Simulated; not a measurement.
**NS+ (singlet): inputs that go wrong at distance N1–S2 = 4.908 Å**

3 inputs are run for NS+ (singlet) as typed; the log has to tell whether the result can be used and what must change.

Computed with an electronic-structure code, Gaussian basis. Level: the settings change from run to run.

37 further runs of the same task are left out: 8 for a known fault of the program, 28 that didn't finish, 1 set aside as unsound or not needed. Runs told in other sessions of the task aren't counted.

**1. What is computed**

The geometry derives from a PBE0/def2-TZVP stationary point (not a proven minimum). One bond is set to the value named and the two fragments are kept rigid.

2 atoms, charge 1, spin multiplicity 1.

Atoms are counted from 1 here; the program's logs count them from 0.

No contacts short enough for the rule that draws bonds.

**2. Input 1**

Contents of in.yaml:

```yaml
crystal:
  periodic: [false, false, false]
  atoms:
    - {symbol: N, position_ang: [0.000000, 0.000000, 0.000000]}
    - {symbol: S, position_ang: [0.000000, 0.000000, 4.908000]}
basis:
  gaussian: {orbitals: STO-3G}
total_charge: 1
magnetization: {spin_polarized: false}
hamiltonian: {xc: {name: PBE0}, pseudopotentials: {relativity: none}}
correlation: {method: ccsdt_q, electrons: valence}
scf: {omitted_lower_state_checks: [cluster_reference]}
```

Launch:

```sh
dft run in.yaml --threads 1 --pin off --events-out ev --progress --plain --max-ram 2393MiB
```

Standard output:

```text
Functional definition: PBE0
  name "PBE0"
  cite "Adamo & Barone, J. Chem. Phys. 110, 6158 (1999) doi:10.1063/1.478522"
  cite "Perdew, Burke & Ernzerhof, Phys. Rev. Lett. 77, 3865 (1996) doi:10.1103/PhysRevLett.77.3865"
  parent pbe
  parameter a = 0.25
  parameter kappa = 0.804
  parameter beta = 0.06672455060314922
  exchange = (1 - a)*pbe_x(kappa = kappa, mu = beta*pi^2/3) + a*exact_x
  correlation = pbe_c(beta = beta)
these checks for a lower state are left out or cut short: cluster_reference
190 factors; integrals over basis functions are off by at most 2.5e-8 eV
mean field evaluation 1: about -12015.6754 eV, gradient 1.5e1 eV
mean field evaluation 2: about -12015.6758 eV, gradient 1.5e1 eV
mean field evaluation 4: about -12015.2587 eV, gradient 2.3e1 eV
mean field evaluation 8: about -12014.8594 eV, gradient 2.9e1 eV
mean field evaluation 16: about -12158.8013 eV, gradient 9.9e0 eV
mean field evaluation 32: about -12159.3579 eV, gradient 2.9e-2 eV
mean field evaluation 64: about -12159.3629 eV, gradient 5.1e-10 eV
mean field evaluation 96: about -12159.3277 eV, gradient 7.1e-2 eV
mean field evaluation 128: about -12159.3146 eV, gradient 2.2e0 eV
mean field evaluation 160: about -12159.3628 eV, gradient 4.8e-6 eV
mean field evaluation 192: about -12157.3534 eV, gradient 2.0e1 eV
mean field evaluation 224: about -12159.3415 eV, gradient 1.4e0 eV
mean field evaluation 256: about -12159.3628 eV, gradient 8.0e-3 eV
mean field evaluation 288: about -12135.7285 eV, gradient 5.0e0 eV
mean field evaluation 320: about -12122.2615 eV, gradient 3.9e1 eV
mean field evaluation 352: about -12159.3230 eV, gradient 3.2e-2 eV
mean field evaluation 384: about -12159.3629 eV, gradient 1.7e-3 eV
mean field evaluation 416: about -12159.3624 eV, gradient 1.5e-3 eV
mean field -12159.36293753 eV, -446.8483460421 hartree, gradient 3.7e-11 eV, S^2 0.000000; 16 other end points of the search recorded, 0 dependent functions left out; unrestricted orbitals would lower it
6 core orbitals not correlated: weight in the atoms' cores, before any rotation towards them, 1.000 or more for the frozen orbitals, at most 0.000 for the correlated occupied ones
reference -12140.96373481 eV, -446.1721878133 hartree; 5, 5 occupied and 3, 3 virtual orbitals, 190 factors
second order -5.35643702 eV of doubles, -1.22322892 eV of singles
cycle   1  -2.62871947 eV  change   -8.4e-1 eV  update   1.1e-1
cycle   2  -3.11718980 eV  change   -4.9e-1 eV  update   9.5e-2
cycle   3  -3.46786183 eV  change   -3.5e-1 eV  update   9.3e-2
cycle   4  -3.75016101 eV  change   -2.8e-1 eV  update   9.0e-2
cycle   5  -3.99107668 eV  change   -2.4e-1 eV  update   8.7e-2
cycle   6  -4.20366395 eV  change   -2.1e-1 eV  update   8.4e-2
cycle   7  -4.39492707 eV  change   -1.9e-1 eV  update   8.0e-2
cycle   8  -4.56874300 eV  change   -1.7e-1 eV  update   7.5e-2
cycle   9  -4.72730751 eV  change   -1.6e-1 eV  update   7.0e-2
cycle  10  -4.87194402 eV  change   -1.4e-1 eV  update   6.5e-2
cycle  11  -5.00356360 eV  change   -1.3e-1 eV  update   5.9e-2
cycle  12  -5.12291848 eV  change   -1.2e-1 eV  update   5.4e-2
cycle  13  -5.98924694 eV  change   -8.7e-1 eV  update   4.9e-2
cycle  14  -6.00087185 eV  change   -1.2e-2 eV  update   2.9e-2
cycle  15  -5.90418864 eV  change    9.7e-2 eV  update   4.3e-2
cycle  16  -5.94441885 eV  change   -4.0e-2 eV  update   3.7e-2
cycle  17  -6.23745680 eV  change   -2.9e-1 eV  update   3.2e-2
cycle  18  -7.08588466 eV  change   -8.5e-1 eV  update   1.1e-1
cycle  19  -6.95847594 eV  change    1.3e-1 eV  update   6.0e-2
cycle  20  -6.51793329 eV  change    4.4e-1 eV  update   4.8e-2
cycle  21  -6.42428245 eV  change    9.4e-2 eV  update   1.4e-2
cycle  22  -6.43149307 eV  change   -7.2e-3 eV  update   9.0e-3
cycle  23  -6.44587965 eV  change   -1.4e-2 eV  update   8.5e-3
cycle  24  -6.52081236 eV  change   -7.5e-2 eV  update   7.8e-3
cycle  25  -6.61168434 eV  change   -9.1e-2 eV  update   5.9e-3
cycle  26  -6.65293566 eV  change   -4.1e-2 eV  update   4.5e-3
cycle  27  -6.74650881 eV  change   -9.4e-2 eV  update   3.7e-3
cycle  28  -6.77859061 eV  change   -3.2e-2 eV  update   2.1e-3
cycle  29  -6.78837011 eV  change   -9.8e-3 eV  update   1.5e-3
cycle  30  -6.80039829 eV  change   -1.2e-2 eV  update   6.8e-4
cycle  31  -6.79734466 eV  change    3.1e-3 eV  update   4.3e-4
cycle  32  -6.80075977 eV  change   -3.4e-3 eV  update   2.5e-4
cycle  33  -6.79956540 eV  change    1.2e-3 eV  update   1.8e-4
cycle  34  -6.79912358 eV  change    4.4e-4 eV  update   1.4e-4
cycle  35  -6.79941943 eV  change   -3.0e-4 eV  update   1.1e-4
cycle  36  -6.79905390 eV  change    3.7e-4 eV  update   8.5e-5
cycle  37  -6.79923309 eV  change   -1.8e-4 eV  update   7.9e-5
cycle  38  -6.79955253 eV  change   -3.2e-4 eV  update   7.3e-5
cycle  39  -6.79927598 eV  change    2.8e-4 eV  update   6.6e-5
cycle  40  -6.79923707 eV  change    3.9e-5 eV  update   6.7e-5
cycle  41  -6.79941744 eV  change   -1.8e-4 eV  update   7.0e-5
cycle  42  -6.79952502 eV  change   -1.1e-4 eV  update   6.6e-5
cycle  43  -6.79886773 eV  change    6.6e-4 eV  update   5.3e-5
cycle  44  -6.79866546 eV  change    2.0e-4 eV  update   3.9e-5
cycle  45  -6.79866837 eV  change   -2.9e-6 eV  update   2.7e-5
cycle  46  -6.79866809 eV  change    2.8e-7 eV  update   1.1e-5
cycle  47  -6.79869532 eV  change   -2.7e-5 eV  update   1.0e-5
cycle  48  -6.79874535 eV  change   -5.0e-5 eV  update   9.3e-6
cycle  49  -6.79880946 eV  change   -6.4e-5 eV  update   7.1e-6
cycle  50  -6.79882945 eV  change   -2.0e-5 eV  update   6.5e-6
cycle  51  -6.79881108 eV  change    1.8e-5 eV  update   6.1e-6
cycle  52  -6.79881373 eV  change   -2.7e-6 eV  update   5.4e-6
cycle  53  -6.79881119 eV  change    2.5e-6 eV  update   5.4e-6
cycle  54  -6.79881200 eV  change   -8.1e-7 eV  update   5.3e-6
cycle  55  -6.79881123 eV  change    7.7e-7 eV  update   5.3e-6
cycle  56  -6.79881030 eV  change    9.4e-7 eV  update   5.3e-6
cycle  57  -6.79880950 eV  change    7.9e-7 eV  update   5.3e-6
cycle  58  -6.79880728 eV  change    2.2e-6 eV  update   5.3e-6
cycle  59  -6.79880955 eV  change   -2.3e-6 eV  update   5.3e-6
cycle  60  -6.79880393 eV  change    5.6e-6 eV  update   5.3e-6
cycle  61  -6.79880140 eV  change    2.5e-6 eV  update   5.2e-6
cycle  62  -6.79880119 eV  change    2.1e-7 eV  update   5.2e-6
cycle  63  -6.79880082 eV  change    3.7e-7 eV  update   5.1e-6
cycle  64  -6.79880043 eV  change    3.9e-7 eV  update   5.1e-6
cycle  65  -6.79879987 eV  change    5.6e-7 eV  update   5.1e-6
cycle  66  -6.79880071 eV  change   -8.3e-7 eV  update   5.1e-6
cycle  67  -6.79879751 eV  change    3.2e-6 eV  update   5.1e-6
cycle  68  -6.79879987 eV  change   -2.4e-6 eV  update   5.1e-6
cycle  69  -6.79880084 eV  change   -9.7e-7 eV  update   5.1e-6
cycle  70  -6.79880867 eV  change   -7.8e-6 eV  update   4.9e-6
cycle  71  -6.79881400 eV  change   -5.3e-6 eV  update   4.7e-6
cycle  72  -6.79881412 eV  change   -1.1e-7 eV  update   4.5e-6
cycle  73  -6.79880560 eV  change    8.5e-6 eV  update   4.4e-6
cycle  74  -6.79879280 eV  change    1.3e-5 eV  update   4.2e-6
cycle  75  -6.79879280 eV  change    5.9e-9 eV  update   4.0e-6
cycle  76  -6.79879439 eV  change   -1.6e-6 eV  update   4.0e-6
cycle  77  -6.79877284 eV  change    2.2e-5 eV  update   4.0e-6
cycle  78  -6.79874732 eV  change    2.6e-5 eV  update   3.9e-6
cycle  79  -6.79876257 eV  change   -1.5e-5 eV  update   4.0e-6
cycle  80  -6.79879464 eV  change   -3.2e-5 eV  update   3.3e-6
cycle  81  -6.79880276 eV  change   -8.1e-6 eV  update   2.6e-6
cycle  82  -6.79878860 eV  change    1.4e-5 eV  update   2.2e-6
cycle  83  -6.79877998 eV  change    8.6e-6 eV  update   2.1e-6
cycle  84  -6.79877557 eV  change    4.4e-6 eV  update   2.1e-6
cycle  85  -6.79877652 eV  change   -9.6e-7 eV  update   2.0e-6
cycle  86  -6.79877878 eV  change   -2.3e-6 eV  update   2.0e-6
cycle  87  -6.79877802 eV  change    7.7e-7 eV  update   1.9e-6
cycle  88  -6.79878136 eV  change   -3.3e-6 eV  update   1.9e-6
cycle  89  -6.79878432 eV  change   -3.0e-6 eV  update   1.8e-6
cycle  90  -6.79878498 eV  change   -6.6e-7 eV  update   1.8e-6
cycle  91  -6.79878416 eV  change    8.2e-7 eV  update   1.7e-6
cycle  92  -6.79878144 eV  change    2.7e-6 eV  update   1.7e-6
cycle  93  -6.79877935 eV  change    2.1e-6 eV  update   1.7e-6
cycle  94  -6.79877998 eV  change   -6.3e-7 eV  update   1.7e-6
cycle  95  -6.79878011 eV  change   -1.3e-7 eV  update   1.7e-6
cycle  96  -6.79878382 eV  change   -3.7e-6 eV  update   1.7e-6
cycle  97  -6.79878363 eV  change    1.9e-7 eV  update   1.7e-6
cycle  98  -6.79878159 eV  change    2.0e-6 eV  update   1.7e-6
cycle  99  -6.79878233 eV  change   -7.4e-7 eV  update   1.7e-6
cycle 100  -6.79878218 eV  change    1.5e-7 eV  update   1.7e-6
cycle 101  -6.79878364 eV  change   -1.5e-6 eV  update   1.7e-6
cycle 102  -6.79878292 eV  change    7.2e-7 eV  update   1.7e-6
cycle 103  -6.79878297 eV  change   -5.4e-8 eV  update   1.7e-6
cycle 104  -6.79878301 eV  change   -3.3e-8 eV  update   1.7e-6
cycle 105  -6.79878737 eV  change   -4.4e-6 eV  update   1.7e-6
cycle 106  -6.79878702 eV  change    3.5e-7 eV  update   1.6e-6
cycle 107  -6.79878778 eV  change   -7.6e-7 eV  update   1.6e-6
cycle 108  -6.79878736 eV  change    4.2e-7 eV  update   1.6e-6
cycle 109  -6.79878680 eV  change    5.6e-7 eV  update   1.6e-6
cycle 110  -6.79878590 eV  change    9.0e-7 eV  update   1.6e-6
cycle 111  -6.79878639 eV  change   -4.9e-7 eV  update   1.6e-6
cycle 112  -6.79878798 eV  change   -1.6e-6 eV  update   1.6e-6
cycle 113  -6.79878797 eV  change    1.5e-8 eV  update   1.6e-6
cycle 114  -6.79878756 eV  change    4.1e-7 eV  update   1.6e-6
cycle 115  -6.79878657 eV  change    9.8e-7 eV  update   1.5e-6
cycle 116  -6.79878565 eV  change    9.2e-7 eV  update   1.5e-6
cycle 117  -6.79878653 eV  change   -8.8e-7 eV  update   1.5e-6
cycle 118  -6.79878673 eV  change   -1.9e-7 eV  update   1.5e-6
cycle 119  -6.79878684 eV  change   -1.1e-7 eV  update   1.5e-6
cycle 120  -6.79878664 eV  change    2.0e-7 eV  update   1.5e-6
cycle 121  -6.79878645 eV  change    1.9e-7 eV  update   1.5e-6
cycle 122  -6.79878609 eV  change    3.6e-7 eV  update   1.5e-6
cycle 123  -6.79878561 eV  change    4.8e-7 eV  update   1.5e-6
cycle 124  -6.79878598 eV  change   -3.6e-7 eV  update   1.5e-6
cycle 125  -6.79878589 eV  change    8.9e-8 eV  update   1.5e-6
cycle 126  -6.79878511 eV  change    7.8e-7 eV  update   1.5e-6
cycle 127  -6.79878555 eV  change   -4.4e-7 eV  update   1.5e-6
cycle 128  -6.79878531 eV  change    2.4e-7 eV  update   1.4e-6
cycle 129  -6.79878596 eV  change   -6.5e-7 eV  update   1.5e-6
cycle 130  -6.79878600 eV  change   -3.4e-8 eV  update   1.4e-6
cycle 131  -6.79878602 eV  change   -2.5e-8 eV  update   1.4e-6
cycle 132  -6.79878593 eV  change    9.0e-8 eV  update   1.4e-6
cycle 133  -6.79878617 eV  change   -2.4e-7 eV  update   1.4e-6
cycle 134  -6.79878588 eV  change    2.8e-7 eV  update   1.4e-6
cycle 135  -6.79878567 eV  change    2.1e-7 eV  update   1.4e-6
cycle 136  -6.79878561 eV  change    6.9e-8 eV  update   1.4e-6
cycle 137  -6.79878576 eV  change   -1.6e-7 eV  update   1.4e-6
cycle 138  -6.79878567 eV  change    9.0e-8 eV  update   1.4e-6
cycle 139  -6.79878538 eV  change    3.0e-7 eV  update   1.5e-6
cycle 140  -6.79878573 eV  change   -3.5e-7 eV  update   1.5e-6
cycle 141  -6.79878583 eV  change   -1.0e-7 eV  update   1.4e-6
cycle 142  -6.79878536 eV  change    4.7e-7 eV  update   1.4e-6
cycle 143  -6.79878555 eV  change   -1.9e-7 eV  update   1.4e-6
cycle 144  -6.79878529 eV  change    2.5e-7 eV  update   1.4e-6
cycle 145  -6.79878512 eV  change    1.8e-7 eV  update   1.4e-6
cycle 146  -6.79878487 eV  change    2.5e-7 eV  update   1.4e-6
cycle 147  -6.79878470 eV  change    1.7e-7 eV  update   1.4e-6
cycle 148  -6.79878532 eV  change   -6.2e-7 eV  update   1.4e-6
cycle 149  -6.79878528 eV  change    3.8e-8 eV  update   1.5e-6
cycle 150  -6.79878502 eV  change    2.6e-7 eV  update   1.5e-6
cycle 151  -6.79878578 eV  change   -7.6e-7 eV  update   1.5e-6
cycle 152  -6.79878558 eV  change    2.1e-7 eV  update   1.4e-6
cycle 153  -6.79878520 eV  change    3.8e-7 eV  update   1.5e-6
cycle 154  -6.79878472 eV  change    4.7e-7 eV  update   1.4e-6
cycle 155  -6.79878486 eV  change   -1.4e-7 eV  update   1.5e-6
cycle 156  -6.79878469 eV  change    1.7e-7 eV  update   1.5e-6
cycle 157  -6.79878467 eV  change    2.4e-8 eV  update   1.5e-6
cycle 158  -6.79878519 eV  change   -5.3e-7 eV  update   1.4e-6
cycle 159  -6.79878547 eV  change   -2.7e-7 eV  update   1.5e-6
cycle 160  -6.79878468 eV  change    7.8e-7 eV  update   1.5e-6
cycle 161  -6.79878353 eV  change    1.2e-6 eV  update   1.5e-6
cycle 162  -6.79878340 eV  change    1.3e-7 eV  update   1.5e-6
cycle 163  -6.79878302 eV  change    3.8e-7 eV  update   1.5e-6
cycle 164  -6.79878406 eV  change   -1.0e-6 eV  update   1.5e-6
cycle 165  -6.79878435 eV  change   -2.9e-7 eV  update   1.5e-6
cycle 166  -6.79878436 eV  change   -1.3e-8 eV  update   1.5e-6
cycle 167  -6.79878388 eV  change    4.8e-7 eV  update   1.5e-6
cycle 168  -6.79878416 eV  change   -2.8e-7 eV  update   1.5e-6
cycle 169  -6.79878450 eV  change   -3.4e-7 eV  update   1.5e-6
cycle 170  -6.79878505 eV  change   -5.5e-7 eV  update   1.5e-6
cycle 171  -6.79878591 eV  change   -8.6e-7 eV  update   1.5e-6
cycle 172  -6.79878647 eV  change   -5.6e-7 eV  update   1.5e-6
cycle 173  -6.79878832 eV  change   -1.8e-6 eV  update   1.5e-6
cycle 174  -6.79879212 eV  change   -3.8e-6 eV  update   1.5e-6
cycle 175  -6.79879194 eV  change    1.8e-7 eV  update   1.5e-6
cycle 176  -6.79878951 eV  change    2.4e-6 eV  update   1.5e-6
cycle 177  -6.79878992 eV  change   -4.1e-7 eV  update   1.5e-6
cycle 178  -6.79878949 eV  change    4.2e-7 eV  update   1.5e-6
cycle 179  -6.79878935 eV  change    1.4e-7 eV  update   1.5e-6
cycle 180  -6.79879010 eV  change   -7.5e-7 eV  update   1.5e-6
cycle 181  -6.79879014 eV  change   -3.6e-8 eV  update   1.5e-6
cycle 182  -6.79878878 eV  change    1.4e-6 eV  update   1.5e-6
cycle 183  -6.79878953 eV  change   -7.5e-7 eV  update   1.5e-6
cycle 184  -6.79878950 eV  change    3.1e-8 eV  update   1.5e-6
cycle 185  -6.79878949 eV  change    3.3e-9 eV  update   1.5e-6
cycle 186  -6.79879014 eV  change   -6.5e-7 eV  update   1.5e-6
cycle 187  -6.79879032 eV  change   -1.8e-7 eV  update   1.5e-6
cycle 188  -6.79878995 eV  change    3.7e-7 eV  update   1.5e-6
cycle 189  -6.79878833 eV  change    1.6e-6 eV  update   1.5e-6
cycle 190  -6.79878827 eV  change    6.6e-8 eV  update   1.5e-6
cycle 191  -6.79878822 eV  change    4.2e-8 eV  update   1.5e-6
cycle 192  -6.79878969 eV  change   -1.5e-6 eV  update   1.5e-6
cycle 193  -6.79879215 eV  change   -2.5e-6 eV  update   1.5e-6
cycle 194  -6.79879232 eV  change   -1.7e-7 eV  update   1.5e-6
cycle 195  -6.79879132 eV  change    1.0e-6 eV  update   1.6e-6
cycle 196  -6.79878851 eV  change    2.8e-6 eV  update   1.5e-6
cycle 197  -6.79878799 eV  change    5.2e-7 eV  update   1.5e-6
cycle 198  -6.79878583 eV  change    2.2e-6 eV  update   1.5e-6
cycle 199  -6.79878611 eV  change   -2.8e-7 eV  update   1.5e-6
cycle 200  -6.79878882 eV  change   -2.7e-6 eV  update   1.5e-6
cycle 201  -6.79879147 eV  change   -2.7e-6 eV  update   1.5e-6
cycle 202  -6.79879072 eV  change    7.6e-7 eV  update   1.5e-6
cycle 203  -6.79878869 eV  change    2.0e-6 eV  update   1.4e-6
cycle 204  -6.79878752 eV  change    1.2e-6 eV  update   1.4e-6
cycle 205  -6.79879033 eV  change   -2.8e-6 eV  update   1.3e-6
cycle 206  -6.79879363 eV  change   -3.3e-6 eV  update   1.3e-6
cycle 207  -6.79879499 eV  change   -1.4e-6 eV  update   1.3e-6
cycle 208  -6.79879351 eV  change    1.5e-6 eV  update   1.3e-6
cycle 209  -6.79879367 eV  change   -1.7e-7 eV  update   1.3e-6
cycle 210  -6.79879301 eV  change    6.6e-7 eV  update   1.3e-6
cycle 211  -6.79879151 eV  change    1.5e-6 eV  update   1.4e-6
cycle 212  -6.79879127 eV  change    2.4e-7 eV  update   1.3e-6
cycle 213  -6.79879089 eV  change    3.8e-7 eV  update   1.3e-6
cycle 214  -6.79878999 eV  change    9.0e-7 eV  update   1.3e-6
cycle 215  -6.79878895 eV  change    1.0e-6 eV  update   1.3e-6
cycle 216  -6.79878916 eV  change   -2.2e-7 eV  update   1.3e-6
cycle 217  -6.79878924 eV  change   -7.9e-8 eV  update   1.3e-6
cycle 218  -6.79878916 eV  change    8.5e-8 eV  update   1.3e-6
cycle 219  -6.79879035 eV  change   -1.2e-6 eV  update   1.3e-6
cycle 220  -6.79879015 eV  change    2.1e-7 eV  update   1.3e-6
cycle 221  -6.79878963 eV  change    5.1e-7 eV  update   1.3e-6
cycle 222  -6.79878773 eV  change    1.9e-6 eV  update   1.3e-6
cycle 223  -6.79878726 eV  change    4.7e-7 eV  update   1.4e-6
cycle 224  -6.79878981 eV  change   -2.5e-6 eV  update   1.5e-6
cycle 225  -6.79879245 eV  change   -2.6e-6 eV  update   1.5e-6
cycle 226  -6.79879695 eV  change   -4.5e-6 eV  update   1.5e-6
cycle 227  -6.79880253 eV  change   -5.6e-6 eV  update   1.6e-6
cycle 228  -6.79880104 eV  change    1.5e-6 eV  update   1.5e-6
cycle 229  -6.79880121 eV  change   -1.6e-7 eV  update   1.5e-6
cycle 230  -6.79880103 eV  change    1.8e-7 eV  update   1.4e-6
cycle 231  -6.79880157 eV  change   -5.4e-7 eV  update   1.3e-6
cycle 232  -6.79880249 eV  change   -9.2e-7 eV  update   1.2e-6
cycle 233  -6.79880386 eV  change   -1.4e-6 eV  update   1.1e-6
cycle 234  -6.79880488 eV  change   -1.0e-6 eV  update   1.1e-6
cycle 235  -6.79880465 eV  change    2.3e-7 eV  update   1.1e-6
cycle 236  -6.79880565 eV  change   -1.0e-6 eV  update   1.1e-6
cycle 237  -6.79880644 eV  change   -7.9e-7 eV  update   1.1e-6
cycle 238  -6.79880667 eV  change   -2.3e-7 eV  update   1.1e-6
cycle 239  -6.79880675 eV  change   -8.6e-8 eV  update   1.1e-6
cycle 240  -6.79880715 eV  change   -4.0e-7 eV  update   1.1e-6
cycle 241  -6.79880694 eV  change    2.2e-7 eV  update   1.0e-6
cycle 242  -6.79880595 eV  change    9.9e-7 eV  update   1.1e-6
cycle 243  -6.79880446 eV  change    1.5e-6 eV  update   1.0e-6
cycle 244  -6.79880351 eV  change    9.5e-7 eV  update   1.0e-6
cycle 245  -6.79880327 eV  change    2.4e-7 eV  update   1.0e-6
cycle 246  -6.79880345 eV  change   -1.8e-7 eV  update   1.0e-6
cycle 247  -6.79880330 eV  change    1.5e-7 eV  update   1.0e-6
cycle 248  -6.79880295 eV  change    3.4e-7 eV  update   1.0e-6
cycle 249  -6.79880438 eV  change   -1.4e-6 eV  update   1.0e-6
cycle 250  -6.79880580 eV  change   -1.4e-6 eV  update   9.9e-7
cycle 251  -6.79880511 eV  change    6.9e-7 eV  update   9.9e-7
cycle 252  -6.79880379 eV  change    1.3e-6 eV  update   9.8e-7
cycle 253  -6.79880085 eV  change    2.9e-6 eV  update   9.8e-7
cycle 254  -6.79879986 eV  change    9.9e-7 eV  update   1.0e-6
cycle 255  -6.79879991 eV  change   -4.9e-8 eV  update   9.8e-7
cycle 256  -6.79879958 eV  change    3.2e-7 eV  update   9.8e-7
cycle 257  -6.79879898 eV  change    6.1e-7 eV  update   9.8e-7
cycle 258  -6.79879839 eV  change    5.9e-7 eV  update   9.9e-7
cycle 259  -6.79879861 eV  change   -2.2e-7 eV  update   1.0e-6
cycle 260  -6.79880041 eV  change   -1.8e-6 eV  update   1.0e-6
cycle 261  -6.79880154 eV  change   -1.1e-6 eV  update   1.0e-6
cycle 262  -6.79880309 eV  change   -1.5e-6 eV  update   1.0e-6
cycle 263  -6.79880336 eV  change   -2.7e-7 eV  update   1.0e-6
cycle 264  -6.79880324 eV  change    1.2e-7 eV  update   1.1e-6
cycle 265  -6.79880527 eV  change   -2.0e-6 eV  update   9.9e-7
cycle 266  -6.79880579 eV  change   -5.1e-7 eV  update   1.0e-6
cycle 267  -6.79880563 eV  change    1.6e-7 eV  update   1.0e-6
cycle 268  -6.79880554 eV  change    8.5e-8 eV  update   9.6e-7
cycle 269  -6.79880421 eV  change    1.3e-6 eV  update   9.5e-7
cycle 270  -6.79880891 eV  change   -4.7e-6 eV  update   9.5e-7
cycle 271  -6.79881115 eV  change   -2.2e-6 eV  update   9.4e-7
cycle 272  -6.79881369 eV  change   -2.5e-6 eV  update   9.4e-7
cycle 273  -6.79881708 eV  change   -3.4e-6 eV  update   9.0e-7
cycle 274  -6.79882021 eV  change   -3.1e-6 eV  update   1.0e-6
cycle 275  -6.79882193 eV  change   -1.7e-6 eV  update   9.8e-7
cycle 276  -6.79882511 eV  change   -3.2e-6 eV  update   1.1e-6
cycle 277  -6.79883010 eV  change   -5.0e-6 eV  update   1.2e-6
cycle 278  -6.79883250 eV  change   -2.4e-6 eV  update   1.1e-6
cycle 279  -6.79883586 eV  change   -3.4e-6 eV  update   1.1e-6
cycle 280  -6.79883887 eV  change   -3.0e-6 eV  update   1.1e-6
cycle 281  -6.79883952 eV  change   -6.6e-7 eV  update   1.0e-6
cycle 282  -6.79883879 eV  change    7.3e-7 eV  update   1.0e-6
cycle 283  -6.79883908 eV  change   -2.9e-7 eV  update   9.8e-7
cycle 284  -6.79883830 eV  change    7.8e-7 eV  update   9.5e-7
cycle 285  -6.79883909 eV  change   -7.9e-7 eV  update   9.5e-7
cycle 286  -6.79883953 eV  change   -4.4e-7 eV  update   9.8e-7
cycle 287  -6.79883847 eV  change    1.1e-6 eV  update   9.8e-7
cycle 288  -6.79883782 eV  change    6.5e-7 eV  update   9.8e-7
cycle 289  -6.79883810 eV  change   -2.8e-7 eV  update   9.6e-7
cycle 290  -6.79883856 eV  change   -4.6e-7 eV  update   9.7e-7
cycle 291  -6.79883897 eV  change   -4.1e-7 eV  update   9.8e-7
cycle 292  -6.79883890 eV  change    7.9e-8 eV  update   9.8e-7
cycle 293  -6.79883884 eV  change    5.7e-8 eV  update   9.8e-7
cycle 294  -6.79883896 eV  change   -1.2e-7 eV  update   9.8e-7
cycle 295  -6.79883869 eV  change    2.7e-7 eV  update   9.8e-7
cycle 296  -6.79883840 eV  change    2.9e-7 eV  update   9.8e-7
cycle 297  -6.79883846 eV  change   -5.9e-8 eV  update   9.8e-7
cycle 298  -6.79883863 eV  change   -1.7e-7 eV  update   9.8e-7
cycle 299  -6.79883838 eV  change    2.5e-7 eV  update   9.7e-7
Error: not converged in 300 cycles: update norm 9.914e-7, energy change 4.317e-7 eV, smallest ratio of the change in the update to the step in singles and doubles: 1.4e-4
```

Run time: 6 s. Hardware: 1 thread of Arm Neoverse V1, shared host.

Diagnosis: The run did not converge. It says: «not converged in 300 cycles: update norm 9.914e-7, energy change 4.317e-7 eV, smallest ratio of the change in the update to the step in singles and doubles: 1.4e-4». 

(Continued in part 2 of 2.)
